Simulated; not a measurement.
According to the unnamed program at the PBE+D3(BJ) level (PAW), MoS2 in the hexagonal phase (P6_3/mmc; Mo on 2d, S on 4f) relaxes to a = 3.149 Å, c = 12.089 Å. Mo has 6 nearest neighbours from 2.40 Å (trigonal prismatic); S has 3 nearest neighbours from 2.40 Å (trigonal pyramidal). Against the elements it lies at -0.93 eV/atom, with no fitted shifts.

The Kohn–Sham gap is 0.77 eV (indirect). The valence maximum lies at Γ and the conduction minimum on the K–Γ line, 46 % of the way from K (6 equivalent valleys). HSE06 on the same cell gives 1.31 eV. Gap from PBE+D3(BJ) with spin–orbit coupling: 0.76 eV. The electron mass is 0.53, 0.53, 0.73 mₑ (principal values). The hole mass is 0.61, 0.61, 1.0 mₑ (principal values).

An equation-of-state fit gives a bulk modulus of 46.2 GPa. The relaxed-ion elastic constants in GPa are C11 = 231, C12 = 55.0, C13 = 10.5, C33 = 62.5, C44 = 20.7. The elastic constants imply a Debye temperature near 377 K. Perturbation theory gives ε∞ = 15.6 (xx = yy), 7.15 (zz). Letting the ions move raises it to ε0 = 15.7 (xx = yy), 7.22 (zz). Born charges are Mo -0.93, S +0.46 e. The phonon dispersion is stable (no imaginary branch). Without the LO–TO term the highest mode at Γ lies at 469 cm^-1. Bader charges are Mo +1.22, S -0.61 e.

Measured, for comparison: gap (eV) 1.23 [bulk 2H; room temperature; as given in Carlos M. O. Bastos, Rafael Besse, Juarez L. F. Da Silva et al., Physical Review Materials (2019), arXiv:1903.08112] against 0.77 (0.76 with spin–orbit coupling); HSE06 1.31; a (Å) 3.160 [room temperature; 300 K; as given in arXiv:1605.07067] against 3.149; c (Å) 12.294 [room temperature; 300 K; as given in arXiv:1605.07067] against 12.089. The calculation is for a static lattice.

Symmetry was held in the PBE+D3(BJ) relaxation. No spin polarisation was allowed. The references are the lowest solids computed at this level, not always the standard phases. Scalar-relativistic: spin–orbit coupling is off unless named, which matters more the heavier the elements.

Potentials: the later of the program's two PAW sets.
